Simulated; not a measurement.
# SiH2O (triplet): correlated methods under varied settings at distance O1–H3 along a hydrogen transfer = 1.149 Å, part 2 of 2

Gaussian basis; the settings change from run to run.

### 3 CISD/def2-SVPD

in.yaml reads:

```yaml
crystal:
  periodic: [false, false, false]
  atoms:
    - {symbol: O, position_ang: [-0.990923, -0.231644, 0.000000]}
    - {symbol: H, position_ang: [-1.240232, 0.694932, 0.000000]}
    - {symbol: H, position_ang: [0.158077, -0.231644, 0.000000]}
    - {symbol: Si, position_ang: [2.073077, -0.231644, 0.000000]}
basis:
  gaussian: {orbitals: def2-SVPD}
magnetization: {spin_polarized: false, initial_magnetization: 2}
correlation: {active_space: {ras: {orbitals: [5, 2, 50], electrons: 12, max_holes: 2, max_particles: 2}, fixed_orbitals: true}}
```

On the command line:

```bash
$ dft run in.yaml --threads 1 --pin off --events-out ev --progress --plain --max-ram 2393MiB
```

The log of the run, cut to the lines that bear on the results:

```text
Functional definition: HF
  name "HF"
  cite "Fock, Z. Phys. 61, 126 (1930) doi:10.1007/BF01340294"
  parent pbe
[...]
610 factors; integrals over basis functions are off by at most 1.3e-3 eV
[...]
mean field -9923.44629293 eV, -364.6799249117 hartree, gradient 1.8e-6 eV, S^2 2.000000; 14 other end points of the search recorded, 0 dependent functions left out
reference -9923.44629293 eV, -364.6799249117 hartree; 13, 11 occupied and 50, 52 virtual orbitals, 610 factors
state -9931.14507960 eV, -364.9628501035 hartree
Total energy: -9931.14507960 eV, -364.9628501035 hartree
```

Run time: 8.5 s. Hardware: 1 thread of Arm Neoverse V1, shared host.

From the report: 285,451 determinants.

### 4 BCCD(T) on ROHF/cc-pVDZ

in.yaml: that of step 3 with these lines changed.

```diff
@@ -8,4 +8,4 @@
 basis:
-  gaussian: {orbitals: def2-SVPD}
+  gaussian: {orbitals: cc-pVDZ}
 magnetization: {spin_polarized: false, initial_magnetization: 2}
-correlation: {active_space: {ras: {orbitals: [5, 2, 50], electrons: 12, max_holes: 2, max_particles: 2}, fixed_orbitals: true}}
+correlation: {method: bccd_t, electrons: all}
```

Same command.

The log of the run, cut to the lines that bear on the results:

```text
Functional definition: HF
  name "HF"
  cite "Fock, Z. Phys. 61, 126 (1930) doi:10.1007/BF01340294"
  parent pbe
[...]
401 factors; integrals over basis functions are off by at most 1.6e-3 eV
[...]
mean field -9927.45226711 eV, -364.8271417476 hartree, gradient 2.9e-6 eV, S^2 2.000000; 17 other end points of the search recorded, 0 dependent functions left out
[...]
determinant -9927.45226711 eV, -364.8271417476 hartree, with singles and doubles -9935.61424613 eV, -365.1270889440 hartree
determinant -9927.42232170 eV, -364.8260412741 hartree, with singles and doubles -9935.57847572 eV, -365.1257744058 hartree
determinant -9927.29041589 eV, -364.8211938248 hartree, with singles and doubles -9935.47944798 eV, -365.1221352033 hartree
determinant -9924.12188655 eV, -364.7047525192 hartree, with singles and doubles -9931.67330256 eV, -364.9822619392 hartree
determinant -9924.11580987 eV, -364.7045292056 hartree, with singles and doubles -9931.66685757 eV, -364.9820250900 hartree
determinant -9927.45226711 eV, -364.8271417476 hartree, with singles and doubles -9935.61448926 eV, -365.1270978789 hartree
determinant -9927.42232170 eV, -364.8260412741 hartree, with singles and doubles -9935.57853261 eV, -365.1257764963 hartree
determinant -9927.29041589 eV, -364.8211938248 hartree, with singles and doubles -9935.47852781 eV, -365.1221013876 hartree
reference -9927.45226711 eV, -364.8271417476 hartree; 13, 11 occupied and 29, 31 virtual orbitals, 401 factors
second order -7.38103121 eV of doubles, -0.07604546 eV of singles
cycle   1  -8.15636560 eV  change    5.9e-3 eV  update   6.7e-3
[...]
cycle   8  -8.15519152 eV  change    1.8e-5 eV  update   2.6e-5
perturbative correction -0.17779896 eV, -0.0065339913 hartree
Total energy: -9935.78525760 eV, -365.1333734997 hartree
```

Run time: 17 s. Hardware: 1 thread of Arm Neoverse V1, shared host.

From the report: correlation -8.3330 eV; largest double amplitude 0.06.

### 5 BCCD/6-31++G**

in.yaml: that of step 4 with these lines changed.

```diff
@@ -8,4 +8,7 @@
 basis:
-  gaussian: {orbitals: cc-pVDZ}
+  gaussian: {orbitals: "6-31++G**", point_charges: [{charge: -0.50, position_ang: [5.314, -0.050, 0.698]}]}
 magnetization: {spin_polarized: false, initial_magnetization: 2}
-correlation: {method: bccd_t, electrons: all}
+hamiltonian: {xc: {name: PBE}}
+correlation: {method: bccd, electrons: valence}
+scf: {lower_state_search: full}
+output: {forces: true}
```

Same command.

The log of the run, cut to the lines that bear on the results:

```text
Functional definition: PBE
  name "PBE"
  cite "Perdew, Burke & Ernzerhof, Phys. Rev. Lett. 77, 3865 (1996) doi:10.1103/PhysRevLett.77.3865"
  parent pbe
[...]
470 factors; integrals over basis functions are off by at most 1.2e-3 eV
[...]
mean field -9946.96233563 eV, -365.5441235413 hartree, gradient 2.5e-7 eV, S^2 2.000000; 11 other end points of the search recorded, 0 dependent functions left out
[...]
6 core orbitals not correlated: weight in the atoms' cores, before any rotation towards them, 1.000 or more for the frozen orbitals, at most 0.000 for the correlated occupied ones
reference -9926.74751291 eV, -364.8012425082 hartree; 7, 5 occupied and 41, 43 virtual orbitals, 470 factors
second order -7.56675415 eV of doubles, -0.40535914 eV of singles
cycle   1  -7.83928222 eV  change    1.3e-1 eV  update   1.0e-1
[...]
cycle  12  -8.22090935 eV  change    3.0e-9 eV  update   3.9e-8
[...]
Total energy: -9934.96842226 eV, -365.1033553544 hartree
Atom 0 at    -0.990923    -0.231644     0.000000 Å, force     3.357181    -0.518133    -0.130516 eV/Å
Atom 1 at    -1.240232     0.694932     0.000000 Å, force     0.079251     0.350882    -0.002740 eV/Å
Atom 2 at     0.158077    -0.231644     0.000000 Å, force    -4.382774     0.201598     0.306476 eV/Å
Atom 3 at     2.073077    -0.231644     0.000000 Å, force     1.088987    -0.037002    -0.197397 eV/Å
Dipole moment:     0.742889     0.338415     0.051336 e Å
```

Run time: 32 s. Hardware: 1 thread of Arm Neoverse V1, shared host; peak memory 0.29 GiB.

From the report: correlation -8.2209 eV; largest double amplitude 0.05.

### 6 All runs side by side

 † marks a result that the program doubts.

| level | correlated | functions | energy (eV) | time |
| --- | --- | --- | --- | --- |
| MRCISD+Q(relaxed)(10,6)/STO-3G (mean of several states) † | valence | 16 | -9805.0970 | 2.7 s |
| CISD/def2-SVPD | outside noble gas | 63 | -9931.1451 | 8.5 s |
| BCCD(T) on ROHF/cc-pVDZ | all | 42 | -9935.7853 | 17 s |
| BCCD/6-31++G** (beside a point charge, on PBE orbitals) | valence | 54 | -9934.9684 | 32 s |

### 7 Summary of results

What follows sums up all 2 parts.

| quantity | value |
| --- | --- |
| runs | 4 |
| quickest | MRCISD+Q(relaxed)(10,6)/STO-3G (mean of several states) †, 2.7 s |
| slowest | BCCD/6-31++G** (beside a point charge, on PBE orbitals), 32 s |

**Reading.** Total energies in different bases, with other cores or another treatment of relativity can't be set against each other. BCCD/6-31++G** (beside a point charge, on PBE orbitals) took 12 times as long as MRCISD+Q(relaxed)(10,6)/STO-3G (mean of several states) †; the jobs differ in more than the method.
